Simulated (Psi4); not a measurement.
# CH3F (fluoromethane): HSE06/def2-TZVPP

What is the energy change on altering one bond length of CH3F (fluoromethane) at HSE06/def2-TZVPP? 

Program for the calculation: Psi4 1.11.

4 further runs of the same task are left out: 3 that didn't finish, 1 set aside as unsound or not needed.

**What was measured.**

NIST CCCBDB quotes, for the gas: dipole moment 1.85 D.

The results are compared with them further down.

## Step 1: The molecule

The species is CH3F (5 atoms), meant as a singlet with charge 0. As SMILES, `CF`. Geometry: relaxed at PBE0-D4/def2-TZVP.

Bond lengths: C1–F2 1.376 Å, C1–H3 1.092 Å, C1–H4 1.092 Å, C1–H5 1.092 Å. Angles: F2–C1–H3 109.1°, F2–C1–H4 109.1°, F2–C1–H5 109.1°, H3–C1–H4 109.9°, H3–C1–H5 109.9°, H4–C1–H5 109.9°.

## Step 2: A single-point energy at HSE06/def2-TZVPP

job.dat

```
memory 1600 MB

molecule mol {
  0 1
  C     -0.050700     0.032900     0.007800
  F      1.094100    -0.710500    -0.168600
  H     -0.918700    -0.626900    -0.058000
  H     -0.104800     0.796000    -0.772000
  H     -0.019800     0.508500     0.990700
  units angstrom
  symmetry c1
  no_reorient
  no_com
}

set basis def2-TZVPP
set puream true
set e_convergence 1e-09
set d_convergence 1e-08
set scf_type pk
set dft_radial_points 99
set dft_spherical_points 590

e_tot, wfn = energy('hse06', return_wfn=True)
oeprop(wfn, 'LOWDIN_CHARGES', 'MAYER_INDICES', 'QUADRUPOLE', title='HSE06')
print_variables()
```

Started as:

```
psi4 job.dat job.out -n 1
```

job.out:

```text
[...]
  Running in c1 symmetry.
[...]
  Nuclear repulsion =   37.451250055602642
[...]
  Multiplicity = 1
[...]
  Nalpha       = 9
  Nbeta        = 9
[...]
    Number of basis functions: 104
[...]
   @RKS iter   1:  -139.55497027926799   -3.28702e-01   4.73105e-03 DIIS/ADIIS
[...]
   @RKS iter   9:  -139.66774294099486   -9.12337e-12   3.15827e-09 DIIS
[...]
    Orbital Energies [Eh]
    ---------------------
    Doubly Occupied:
       1A    -24.736531     2A    -10.276421     3A     -1.207289
       4A     -0.705977     5A     -0.491516     6A     -0.484599
       7A     -0.484583     8A     -0.345594     9A     -0.345582
[...]
  @RKS Final Energy:  -139.66774294099486
   => Energetics <=
    Nuclear Repulsion Energy =             37.4512500556026424
    One-Electron Energy =                -266.6706498015248599
    Two-Electron Energy =                 102.6285588188264200
    DFT Exchange-Correlation Energy =     -13.0769020138990815
    Empirical Dispersion Energy =           0.0000000000000000
    VV10 Nonlocal Energy =                  0.0000000000000000
    Total Energy =                       -139.6677429409948559
[...]
 Multipole Moments:
 ------------------------------------------------------------------------------------
     Multipole            Electronic (a.u.)      Nuclear  (a.u.)        Total (a.u.)
 ------------------------------------------------------------------------------------
 L = 1.  Multiply by 2.5417464519 to convert [e a0] to [Debye]
 Dipole X            :        -16.6461270           16.0615382           -0.5845888
 Dipole Y            :         10.8099399          -10.4303433            0.3795965
 Dipole Z            :          2.5654305           -2.4753523            0.0900783
 Magnitude           :                                                    0.7028170
 L = 2.  Multiply by 1.3450342976 to convert [e a0^2] to [Debye ang]
 Quadrupole XX       :        -51.7650088           41.5825538          -10.1824551
 Quadrupole XY       :         24.1950629          -23.2968652            0.8981976
[...]
```

It took 35 s on 1 thread of AMD EPYC 7R43 (Zen 3), shared host; peak memory 0.74 GiB.

## Step 3: The distorted shape

calc.dat

```
memory 1600 mb

molecule mol {
  0 1
  C     -0.034471    -0.196017     0.241726
  F      1.110329    -0.939417     0.065326
  H     -0.902471    -0.855817     0.175926
  H     -0.104800     0.796000    -0.772000
  H     -0.003571     0.279583     1.224626
  symmetry c1
}

set {
  basis def2-TZVPP
  puream true
  e_convergence 1e-09
  d_convergence 1e-08
  scf_type pk
  dft_radial_points 99
  dft_spherical_points 590
}

e_tot, wfn = energy("hse06", return_wfn=True)
oeprop(wfn, "QUADRUPOLE", "DIPOLE", "LOWDIN_CHARGES", title="HSE06")
```

Started as:

```
psi4 calc.dat calc.out -n 1
```

calc.out:

```text
[...]
  Running in c1 symmetry.
[...]
  Nuclear repulsion =   36.431437655042977
[...]
  Multiplicity = 1
[...]
  Nalpha       = 9
  Nbeta        = 9
[...]
    Number of basis functions: 104
[...]
   @RKS iter   1:  -139.51848939744423   -3.75546e-01   4.56558e-03 ADIIS/DIIS
[...]
   @RKS iter  10:  -139.63040815155051   -3.09797e-12   1.64711e-09 DIIS
[...]
    Orbital Energies [Eh]
    ---------------------
    Doubly Occupied:
       1A    -24.746930     2A    -10.307556     3A     -1.215342
       4A     -0.693055     5A     -0.497593     6A     -0.490917
       7A     -0.462263     8A     -0.351989     9A     -0.324623
[...]
  @RKS Final Energy:  -139.63040815155051
   => Energetics <=
    Nuclear Repulsion Energy =             36.4314376550429770
    One-Electron Energy =                -264.5838199717043722
    Two-Electron Energy =                 101.5242043737432454
    DFT Exchange-Correlation Energy =     -13.0022302086323620
    Empirical Dispersion Energy =           0.0000000000000000
    VV10 Nonlocal Energy =                  0.0000000000000000
    Total Energy =                       -139.6304081515505118
[...]
 Multipole Moments:
 ------------------------------------------------------------------------------------
     Multipole            Electronic (a.u.)      Nuclear  (a.u.)        Total (a.u.)
 ------------------------------------------------------------------------------------
 L = 1.  Multiply by 2.5417464519 to convert [e a0] to [Debye]
 Dipole X            :          2.5208623           -3.0752392           -0.5543768
 Dipole Y            :         -1.9128927            2.1897627            0.2768700
 Dipole Z            :         -0.0898766            0.2652844            0.1754078
 Magnitude           :                                                    0.6440175
 L = 2.  Multiply by 1.3450342976 to convert [e a0^2] to [Debye ang]
 Quadrupole XX       :        -36.9520326           27.8438809           -9.1081516
 Quadrupole XY       :         15.1252485          -14.9120118            0.2132367
[...]
```

Run time: 37 s. Hardware: 1 thread of AMD EPYC 7R43 (Zen 3), shared host; peak memory 0.74 GiB.

## Step 4: Outcome

At HSE06/def2-TZVPP:

| quantity | value |
| --- | --- |
| first shape: total energy | -139.66774 Eh |
| first shape: dipole moment | 1.79 D |
| first shape: HOMO energy | -9.40 eV |
| first shape: LUMO energy | 1.31 eV |
| first shape: HOMO–LUMO gap | 10.71 eV |
| distorted shape: total energy | -139.63041 Eh |
| distorted shape: dipole moment | 1.64 D |
| distorted shape: HOMO energy | -8.83 eV |
| distorted shape: LUMO energy | 0.34 eV |
| distorted shape: HOMO–LUMO gap | 9.18 eV |
| energy change with the C1–H4 bond stretched from 1.092 to 1.420 Å | 1.016 eV |

What this shows: With the C1–H4 bond stretched from 1.092 to 1.420 Å the energy rises by 1.02 eV (98 kJ/mol). The first shape isn't relaxed at this level, so the change isn't measured from a minimum. Experiment gives 1.85 D for the dipole moment (NIST CCCBDB), so the computed value is 0.06 D (3 %) too low.
